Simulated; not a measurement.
# BO+ (triplet): correlated methods under varied settings, part 2 of 2

Gaussian basis; the settings change from run to run.

### 7 NEVPT2(4,6)/def2-SVPD

Input file in.yaml:

```yaml
crystal:
  periodic: [false, false, false]
  atoms:
    - {symbol: B, position_ang: [0.000000, 0.000000, 0.000000]}
    - {symbol: O, position_ang: [0.000000, 0.000000, 1.200581]}
basis:
  gaussian: {orbitals: def2-SVPD}
total_charge: 1
magnetization: {spin_polarized: false, initial_magnetization: 2}
correlation: {method: sc_nevpt2, electrons: outside_noble_gas, active_space: {window: {electrons: 4, orbitals: 6}}}
scf: {lower_state_search: light}
output: {forces: true}
```

Started as:

```
> dft run in.yaml --threads 1 --pin off --events-out ev --progress --plain --max-ram 2393MiB
```

Standard output:

```text
Functional definition: HF
  name "HF"
  cite "Fock, Z. Phys. 61, 126 (1930) doi:10.1007/BF01340294"
  parent pbe
  exchange = exact_x
  correlation = 0
420 factors; integrals over basis functions are off by at most 7.3e-4 eV
mean field evaluation 1: about -2689.9971 eV, gradient 4.0e1 eV
mean field evaluation 2: about -2690.0051 eV, gradient 4.0e1 eV
mean field evaluation 4: about -2693.9626 eV, gradient 2.7e0 eV
mean field evaluation 8: about -2694.0164 eV, gradient 6.2e-4 eV
mean field evaluation 16: about -2694.0164 eV, gradient 1.2e-1 eV
mean field -2694.01643155 eV, -99.0032777894 hartree, gradient 1.7e-6 eV, S^2 2.000000; 2 other end points of the search recorded, 0 dependent functions left out
reference -2694.01643155 eV, -99.0032777894 hartree; 7, 5 occupied and 36, 38 virtual orbitals, 420 factors
state -2694.98800312 eV, -99.0389823862 hartree
state -2694.98800312 eV, -99.0389823862 hartree; corrected -2698.81343138 eV, -99.1795642819 hartree
the calculation of the forces begins
Total energy: -2698.81343138 eV, -99.1795642819 hartree
Atom 0 at     0.000000     0.000000     0.000000 Å, force     0.000000    -0.000000    -8.070609 eV/Å
Atom 1 at     0.000000     0.000000     1.200581 Å, force    -0.000000     0.000000     8.070609 eV/Å
Dipole moment:    -0.000000     0.000000    -0.587365 e Å
```

Run time: 2 s. Hardware: 1 thread of Arm Neoverse V2, shared host.

From the report: 112 determinants; active occupations 1.97, 1.00, 0.99, 0.03, 0.01, 0.00.

### 8 MRCISD+Q(relaxed)(4,5)/def2-SVP

Input file in.yaml:

```yaml
crystal:
  periodic: [false, false, false]
  atoms:
    - {symbol: B, position_ang: [0.000000, 0.000000, 0.000000]}
    - {symbol: O, position_ang: [0.000000, 0.000000, 1.200581]}
basis:
  gaussian: {orbitals: def2-SVP}
total_charge: 1
magnetization: {spin_polarized: false, initial_magnetization: 2}
correlation: {method: fic_mrcisd_q_relaxed, electrons: outside_noble_gas, active_space: {window: {electrons: 4, orbitals: 5}}}
```

The command is unchanged.

Standard output:

```text
Functional definition: HF
  name "HF"
  cite "Fock, Z. Phys. 61, 126 (1930) doi:10.1007/BF01340294"
  parent pbe
  exchange = exact_x
  correlation = 0
272 factors; integrals over basis functions are off by at most 1.1e-3 eV
mean field evaluation 1: about -2690.1961 eV, gradient 3.8e1 eV
mean field evaluation 2: about -2690.1986 eV, gradient 3.8e1 eV
mean field evaluation 4: about -2693.9051 eV, gradient 2.5e0 eV
mean field evaluation 8: about -2693.9531 eV, gradient 5.4e-4 eV
mean field evaluation 16: about -2693.9531 eV, gradient 9.2e-5 eV
mean field -2693.95308406 eV, -99.0009498121 hartree, gradient 2.1e-6 eV, S^2 2.000000; 2 other end points of the search recorded, 0 dependent functions left out
reference -2693.95308406 eV, -99.0009498121 hartree; 7, 5 occupied and 21, 23 virtual orbitals, 272 factors
state -2694.83028109 eV, -99.0331862084 hartree
contracted CI cycle   1: correlation 0.00000000 eV, 0.0000000000 hartree, residual 2.20e1 eV
contracted CI cycle   2: correlation -3.95794005 eV, -0.1454516141 hartree, residual 3.51e0 eV
contracted CI cycle   3: correlation -4.09302946 eV, -0.1504160583 hartree, residual 1.36e0 eV
contracted CI cycle   4: correlation -4.11765051 eV, -0.1513208650 hartree, residual 5.94e-1 eV
contracted CI cycle   5: correlation -4.12307932 eV, -0.1515203703 hartree, residual 2.34e-1 eV
contracted CI cycle   6: correlation -4.12393831 eV, -0.1515519376 hartree, residual 9.40e-2 eV
contracted CI cycle   7: correlation -4.12406844 eV, -0.1515567199 hartree, residual 4.43e-2 eV
contracted CI cycle   8: correlation -4.12409760 eV, -0.1515577912 hartree, residual 2.40e-2 eV
contracted CI cycle   9: correlation -4.12410642 eV, -0.1515581156 hartree, residual 1.08e-2 eV
contracted CI cycle  10: correlation -4.12410835 eV, -0.1515581864 hartree, residual 4.58e-3 eV
contracted CI cycle  11: correlation -4.12410868 eV, -0.1515581987 hartree, residual 1.95e-3 eV
contracted CI cycle  12: correlation -4.12410875 eV, -0.1515582010 hartree, residual 8.47e-4 eV
state -2694.83028109 eV, -99.0331862084 hartree; corrected -2699.14042019 eV, -99.1915808990 hartree
Total energy: -2699.14042019 eV, -99.1915808990 hartree
```

It took 0.63 s on 1 thread of Arm Neoverse V2, shared host.

From the report: 24 determinants; active occupations 1.97, 1.00, 0.99, 0.03, 0.01.

### 9 CASCI(6,7)/STO-3G

Input file in.yaml:

```yaml
crystal:
  periodic: [false, false, false]
  atoms:
    - {symbol: B, position_ang: [0.000000, 0.000000, 0.000000]}
    - {symbol: O, position_ang: [0.000000, 0.000000, 1.200581]}
basis:
  gaussian: {orbitals: STO-3G}
total_charge: 1
magnetization: {spin_polarized: false, initial_magnetization: 2}
correlation: {active_space: {window: {electrons: 6, orbitals: 7}, fixed_orbitals: true}}
output: {forces: true}
```

Launched as before.

Standard output:

```text
Functional definition: HF
  name "HF"
  cite "Fock, Z. Phys. 61, 126 (1930) doi:10.1007/BF01340294"
  parent pbe
  exchange = exact_x
  correlation = 0
135 factors; integrals over basis functions are off by at most 5.1e-5 eV
mean field evaluation 1: about -2659.0399 eV, gradient 2.1e1 eV
mean field evaluation 2: about -2659.0576 eV, gradient 2.1e1 eV
mean field evaluation 4: about -2661.4439 eV, gradient 1.9e0 eV
mean field evaluation 8: about -2661.4812 eV, gradient 3.9e-2 eV
mean field evaluation 16: about -2661.4812 eV, gradient 1.4e-2 eV
mean field evaluation 32: about -2659.9929 eV, gradient 9.5e-5 eV
mean field -2661.48116405 eV, -97.8076287622 hartree, gradient 8.3e-7 eV, S^2 2.000000; 6 other end points of the search recorded, 0 dependent functions left out
reference -2661.48116405 eV, -97.8076287622 hartree; 7, 5 occupied and 3, 5 virtual orbitals, 135 factors
state -2662.85490815 eV, -97.8581129268 hartree
the calculation of the forces begins
Total energy: -2662.85490815 eV, -97.8581129268 hartree
Atom 0 at     0.000000     0.000000     0.000000 Å, force     0.000000    -0.000000   -13.744406 eV/Å
Atom 1 at     0.000000     0.000000     1.200581 Å, force    -0.000000     0.000000    13.744406 eV/Å
Dipole moment:    -0.000000     0.000000    -0.495859 e Å
```

Run time: 0.12 s. Hardware: 1 thread of Arm Neoverse V2, shared host.

From the report: 304 determinants; active occupations 1.98, 1.95, 1.00, 0.99, 0.05, 0.02, 0.01.

### 10 CCSD on UHF/cc-pVTZ

Input file in.yaml:

```yaml
crystal:
  periodic: [false, false, false]
  atoms:
    - {symbol: B, position_ang: [0.000000, 0.000000, 0.000000]}
    - {symbol: O, position_ang: [0.000000, 0.000000, 1.200581]}
basis:
  gaussian: {orbitals: cc-pVTZ, fitting: {mean_field: def2-universal-jkfit}}
total_charge: 1
magnetization: {spin_polarized: true, initial_magnetization: 2}
correlation: {method: ccsd, electrons: valence}
output: {forces: true}
```

Same command.

Standard output:

```text
Functional definition: HF
  name "HF"
  cite "Fock, Z. Phys. 61, 126 (1930) doi:10.1007/BF01340294"
  parent pbe
  exchange = exact_x
  correlation = 0
152 factors; integrals over basis functions are off by at most 6.7e-1 eV
mean field evaluation 1: about -2692.9670 eV, gradient 3.4e1 eV
mean field evaluation 2: about -2696.1072 eV, gradient 1.8e1 eV
mean field evaluation 4: about -2697.2651 eV, gradient 7.5e-1 eV
mean field evaluation 8: about -2692.9677 eV, gradient 3.4e1 eV
mean field evaluation 16: about -2697.2754 eV, gradient 1.4e-4 eV
mean field evaluation 32: about -2695.2567 eV, gradient 9.8e-5 eV
mean field evaluation 64: about -2695.1965 eV, gradient 2.6e0 eV
mean field evaluation 96: about -2691.5176 eV, gradient 1.1e-1 eV
mean field -2697.27542841 eV, -99.1230437150 hartree, gradient 3.0e-6 eV, S^2 2.004219; 5 other end points of the search recorded, 0 dependent functions left out
determinant -2697.27542841 eV, -99.1230437150 hartree, with singles and doubles -2703.51630013 eV, -99.3523915207 hartree
determinant -2695.25668992 eV, -99.0488564439 hartree, with singles and doubles -2701.72766817 eV, -99.2866605086 hartree
2 core orbitals not correlated: weight in the atoms' cores, before any rotation towards them, 1.000 or more for the frozen orbitals, at most 0.000 for the correlated occupied ones
reference -2697.27542841 eV, -99.1230437150 hartree; 5, 3 occupied and 53, 55 virtual orbitals, 152 factors
second order -5.82721371 eV of doubles, -0.00000000 eV of singles
cycle   1  -6.22177719 eV  change   -6.8e-1 eV  update   2.0e-2
cycle   2  -6.24659686 eV  change   -2.5e-2 eV  update   5.8e-3
cycle   3  -6.24893953 eV  change   -2.3e-3 eV  update   2.9e-3
cycle   4  -6.25111330 eV  change   -2.2e-3 eV  update   1.1e-3
cycle   5  -6.25161965 eV  change   -5.1e-4 eV  update   5.1e-4
cycle   6  -6.25179743 eV  change   -1.8e-4 eV  update   1.8e-4
cycle   7  -6.25181275 eV  change   -1.5e-5 eV  update   7.3e-5
cycle   8  -6.25179794 eV  change    1.5e-5 eV  update   2.3e-5
cycle   9  -6.25179364 eV  change    4.3e-6 eV  update   8.0e-6
cycle  10  -6.25179316 eV  change    4.8e-7 eV  update   2.9e-6
cycle  11  -6.25179435 eV  change   -1.2e-6 eV  update   1.1e-6
cycle  12  -6.25179394 eV  change    4.2e-7 eV  update   4.5e-7
the calculation of the forces begins
Total energy: -2703.52722234 eV, -99.3527929045 hartree
Atom 0 at     0.000000     0.000000     0.000000 Å, force     0.000000     0.000000    -8.132860 eV/Å
Atom 1 at     0.000000     0.000000     1.200581 Å, force    -0.000000    -0.000000     8.132860 eV/Å
Dipole moment:    -0.000000    -0.000000    -0.592442 e Å
```

Wall time 2.4 s (1 thread of Arm Neoverse V2, shared host).

From the report: ⟨S²⟩ of the determinant 2.004 (pure triplet: 2.00); correlation -6.2518 eV; T1 0.018; largest double amplitude 0.05.

### 11 All runs side by side

Where basis and cores are those of an earlier UCCSDT(Q)/cc-pVTZ run (-2703.7605 eV), and the records show the same count of frozen orbitals and kind of state, the miss against it is given; a blank cell means that this couldn't be shown.

| level | correlated | functions | energy (eV) | from UCCSDT(Q) (meV) | time |
| --- | --- | --- | --- | --- | --- |
| NEVPT4(SD)(4,6)/STO-3G | all | 10 | -2663.2919 |  | 0.42 s |
| MRCISD+Q(6,7)/def2-SVP (beside a point charge) | all | 28 | -2702.5567 |  | 3.5 s |
| CISD/cc-pVTZ | outside noble gas | 60 | -2703.3107 | 449.8 | 2.7 s |
| CASCI(4,5)/def2-SVP |  | 28 | -2694.2102 |  | 0.15 s |
| CCSDT on ROHF/STO-3G | all | 10 | -2663.3657 |  | 0.66 s |
| NEVPT2(4,6)/def2-SVPD | outside noble gas | 43 | -2698.8134 |  | 2 s |
| MRCISD+Q(relaxed)(4,5)/def2-SVP | outside noble gas | 28 | -2699.1404 |  | 0.63 s |
| CASCI(6,7)/STO-3G |  | 10 | -2662.8549 |  | 0.12 s |
| CCSD on UHF/cc-pVTZ | valence | 60 | -2703.5272 | 233.3 | 2.4 s |

### 12 Results

The summary covers parts 1 to 2.

| quantity | value |
| --- | --- |
| runs | 9 |
| quickest | CASCI(6,7)/STO-3G, 0.12 s |
| slowest | MRCISD+Q(6,7)/def2-SVP (beside a point charge), 3.5 s |

**Reading.** Total energies in different bases, with other cores or another treatment of relativity can't be set against each other. MRCISD+Q(6,7)/def2-SVP (beside a point charge) took 29 times as long as CASCI(6,7)/STO-3G; the jobs differ in more than the method. Among the correlated runs with a miss given, it spans +233 to +450 meV.
